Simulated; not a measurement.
Q: Li (bcc (W type), Im-3m) is relaxed with the unnamed program at the PBEsol level (PAW). What lattice parameters of the conventional cell result?

A: a = 3.434 Å.

Measured, for comparison: a (Å) 3.449 [static lattice; 0 K; as given in Gábor I. Csonka, John P. Perdew, Adrienn Ruzsinszky et al., Physical Review B (2009), arXiv:0903.4037] against 3.434. The calculation is for a static lattice.

The PBEsol relaxation kept the symmetry of its start; phonons on a q-mesh show no instability.

Potentials: the earlier of the program's two PAW sets. The files were generated under PBE; for other functionals the program regenerates the frozen cores, and for LDA and PBEsol the local potential too.
